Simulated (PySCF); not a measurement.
# [BH2F2]− (SMILES F[BH2-]F): r2SCAN/STO-3G

What is the vertical singlet–triplet gap of [BH2F2]− at r2SCAN/STO-3G? 

The results are computed with PySCF 2.14.0.

**1. The molecule**

The species is [BH2F2]− (5 atoms), meant as a singlet with charge -1. SMILES: `F[BH2-]F`. Geometry: relaxed at GFN2-xTB.

Bond lengths: F1–B2 1.425 Å, B2–F3 1.425 Å, B2–H4 1.225 Å, B2–H5 1.225 Å. Angles: F1–B2–F3 107.4°, F1–B2–H4 109.0°, F1–B2–H5 109.1°, F3–B2–H4 109.0°, F3–B2–H5 109.1°, H4–B2–H5 113.0°.

**2. A single-point energy at r2SCAN/STO-3G**

File start.xyz:

```xyz
5

F     -1.176970     0.624500     0.383180
B      0.033530     0.014270    -0.056090
F      0.407580    -0.947330     0.926670
H     -0.171950    -0.560090    -1.118950
H      0.907810     0.868650    -0.134810
```

File job.py:

```python
# F[BH2-]F
from pyscf import gto, dft

system = gto.M(
    atom='start.xyz',
    max_memory=1860,
    basis='sto-3g',
    verbose=4,
    charge=-1,
)

calc0 = dft.RKS(system, xc='r2scan')
calc0.grids.level = 5
calc0.conv_tol = 1e-10
calc0.kernel()
if not calc0.converged:
    calc0 = calc0.newton().run(calc0.mo_coeff, calc0.mo_occ)

energy = calc0.e_tot
print('Final energy', energy)
```

Started as:

```sh
$ OMP_NUM_THREADS=1 python job.py
```

The program printed:

```text
PySCF version 2.14.0

[INPUT] num. atoms = 5
[INPUT] num. electrons = 26
[INPUT] charge = -1
[INPUT] spin (= nelec alpha-beta = 2S) = 0
[INPUT] symmetry False subgroup None
[INPUT] Mole.unit = angstrom
[INPUT] Symbol           X                Y                Z      unit          X                Y                Z       unit  Magmom
[INPUT]  1 F     -1.176970000000   0.624500000000   0.383180000000 AA   -2.224150956829   1.180133964791   0.724105256411 Bohr   0.0
[INPUT]  2 B      0.033530000000   0.014270000000  -0.056090000000 AA    0.063362516957   0.026966391798  -0.105994738327 Bohr   0.0
[INPUT]  3 F      0.407580000000  -0.947330000000   0.926670000000 AA    0.770214573850  -1.790194249584   1.751152507851 Bohr   0.0
[INPUT]  4 H     -0.171950000000  -0.560090000000  -1.118950000000 AA   -0.324938407119  -1.058416705108  -2.114509047082 Bohr   0.0
[INPUT]  5 H      0.907810000000   0.868650000000  -0.134810000000 AA    1.715512273141   1.641510598103  -0.254753978853 Bohr   0.0

nuclear repulsion = 65.4733471209166
number of shells = 11
number of NR pGTOs = 51
number of NR cGTOs = 17
basis = sto-3g
ecp = {}

******** <class 'pyscf.dft.rks.RKS'> ********
method = RKS
initial guess = minao
damping factor = 0
level_shift factor = 0
DIIS = <class 'pyscf.scf.diis.CDIIS'>
diis_start_cycle = 1
diis_space = 8
diis_damp = 0
SCF conv_tol = 1e-10
SCF conv_tol_grad = None
SCF max_cycles = 50
direct_scf = True
direct_scf_tol = 1e-13
XC library pyscf.dft.libxc version 7.0.0
    S. Lehtola, C. Steigemann, M. J.T. Oliveira, and M. A.L. Marques.,  SoftwareX 7, 1–5 (2018)
XC functionals = r2scan
    J. W. Furness, A. D. Kaplan, J. Ning, J. P. Perdew, and J. Sun.,  J. Phys. Chem. Lett. 11, 8208-8215 (2020)
    J. W. Furness, A. D. Kaplan, J. Ning, J. P. Perdew, and J. Sun.,  J. Phys. Chem. Lett. 11, 9248-9248 (2020)
    J. W. Furness, A. D. Kaplan, J. Ning, J. P. Perdew, and J. Sun.,  J. Phys. Chem. Lett. 11, 8208-8215 (2020)
    J. W. Furness, A. D. Kaplan, J. Ning, J. P. Perdew, and J. Sun.,  J. Phys. Chem. Lett. 11, 9248-9248 (2020)
radial grids:
    Treutler-Ahlrichs [JCP 102, 346 (1995); DOI:10.1063/1.469408] (M4) radial grids

becke partition: Becke, JCP 88, 2547 (1988); DOI:10.1063/1.454033
pruning grids: <function nwchem_prune>
grids dens level: 5
symmetrized grids: False
atomic radii adjust function: <function treutler_atomic_radii_adjust>
small_rho_cutoff = 0
Set gradient conv threshold to 1e-05
Initial guess from minao.
tot grids = 178000
init E= -222.488548935383
  HOMO = -0.30547102021036  LUMO = 0.23188158164476  gap/eV = 14.62211
cycle= 1 E= -222.357157139096  delta_E= 0.131  |g|= 0.385  |ddm|= 2.44
  HOMO = 0.304205728207366  LUMO = 0.737286448844611  gap/eV = 11.78473
cycle= 2 E= -222.363082104039  delta_E= -0.00592  |g|= 0.401  |ddm|= 1.22
  HOMO = 0.23422429435022  LUMO = 0.736938220859847  gap/eV = 13.67954
cycle= 3 E= -222.416393689235  delta_E= -0.0533  |g|= 0.0163  |ddm|= 0.59
  HOMO = 0.230585651240313  LUMO = 0.728980002402276  gap/eV = 13.56200
cycle= 4 E= -222.416491413038  delta_E= -9.77e-05  |g|= 0.00424  |ddm|= 0.0363
  HOMO = 0.230903323312624  LUMO = 0.729869809588976  gap/eV = 13.57757
cycle= 5 E= -222.416498608017  delta_E= -7.19e-06  |g|= 7.16e-05  |ddm|= 0.0075
  HOMO = 0.230893439219678  LUMO = 0.729863937570359  gap/eV = 13.57768
cycle= 6 E= -222.416498610395  delta_E= -2.38e-09  |g|= 4.36e-06  |ddm|= 0.000165
  HOMO = 0.23089418787792  LUMO = 0.729864280991425  gap/eV = 13.57767
cycle= 7 E= -222.416498610401  delta_E= -6.03e-12  |g|= 1.88e-06  |ddm|= 9.53e-06
  HOMO = 0.23089422707749  LUMO = 0.729864308082051  gap/eV = 13.57767
Extra cycle  E= -222.416498610402  delta_E= -3.41e-13  |g|= 1.93e-06  |ddm|= 6.22e-06
converged SCF energy = -222.416498610402
Final energy -222.4164986104015
```

It took 3 s on 1 thread of Arm Neoverse V2, shared host; peak memory 0.19 GiB.

**3. The triplet, same level**

File calc.py:

```python
from pyscf import gto, dft

molecule = gto.Mole()
molecule.atom = [
    ('F', (-1.176970, 0.624500, 0.383180)),
    ('B', (0.033530, 0.014270, -0.056090)),
    ('F', (0.407580, -0.947330, 0.926670)),
    ('H', (-0.171950, -0.560090, -1.118950)),
    ('H', (0.907810, 0.868650, -0.134810)),
]
molecule.basis = 'sto-3g'
molecule.max_memory = 1860
molecule.charge = -1
molecule.spin = 2
molecule.verbose = 3
molecule.build()

mf = dft.UKS(molecule, xc='r2scan')
mf.conv_tol = 1e-10
mf.grids.level = 5
mf.kernel()
if not mf.converged:
    mf = mf.newton().run(mf.mo_coeff, mf.mo_occ)

energy = mf.e_tot
print(f'total energy: {energy:.8f} hartree')
```

Started as:

```sh
$ OMP_NUM_THREADS=1 python calc.py
```

The program printed:

```text
WARN: HOMO 0.23188158164476 >= LUMO -0.30547102021036

WARN: HOMO 0.764321026594924 >= LUMO 0.357693032109936

WARN: HOMO 0.729231412254004 >= LUMO 0.24934412392124

WARN: HOMO 0.718402472313575 >= LUMO 0.26087116394267

WARN: HOMO 0.718965890467198 >= LUMO 0.252565648213093

WARN: HOMO 0.721151259433767 >= LUMO 0.252211056707128

WARN: HOMO 0.719904318794437 >= LUMO 0.25091264203701

WARN: HOMO 0.720111244312182 >= LUMO 0.250996772054412

WARN: HOMO 0.720191723123806 >= LUMO 0.25101884683877

WARN: HOMO 0.720198701782098 >= LUMO 0.2510216344565

WARN: HOMO 0.720202795710394 >= LUMO 0.251023943883361

WARN: HOMO 0.720203468040107 >= LUMO 0.251024348300782

WARN: HOMO 0.720203384698483 >= LUMO 0.251024182556864

WARN: HOMO 0.720203367097482 >= LUMO 0.251024168550317

WARN: HOMO 0.720203390815457 >= LUMO 0.251024087906114

converged SCF energy = -221.938647153703  <S^2> = 2.0010705  2S+1 = 3.0007136
total energy: -221.93864715 hartree
```

It took 8.4 s on 1 thread of Arm Neoverse V2, shared host; peak memory 0.21 GiB.

**4. Outcome**

Level: r2SCAN/STO-3G.

| quantity | value |
| --- | --- |
| singlet: total energy | -222.41650 Eh |
| singlet: HOMO energy | 6.28 eV |
| singlet: LUMO energy | 19.86 eV |
| singlet: HOMO–LUMO gap (to an unbound level, set by the basis) | 13.58 eV |
| triplet: total energy | -221.93865 Eh |
| triplet: HOMO energy (highest over α and β) | 19.60 eV |
| triplet: ⟨S²⟩ | 2.001 |
| vertical energy of the triplet above the singlet | 13.003 eV |

**Reading.** At this shape the triplet lies 13.00 eV (1255 kJ/mol) above the singlet. For an anion a state so high probably lies above electron detachment. In a minimal basis such a difference can be off by several eV, whatever the method. Mulliken charges (singlet) run from -0.30 on F1 to +0.05 on B2; they depend strongly on the basis. 
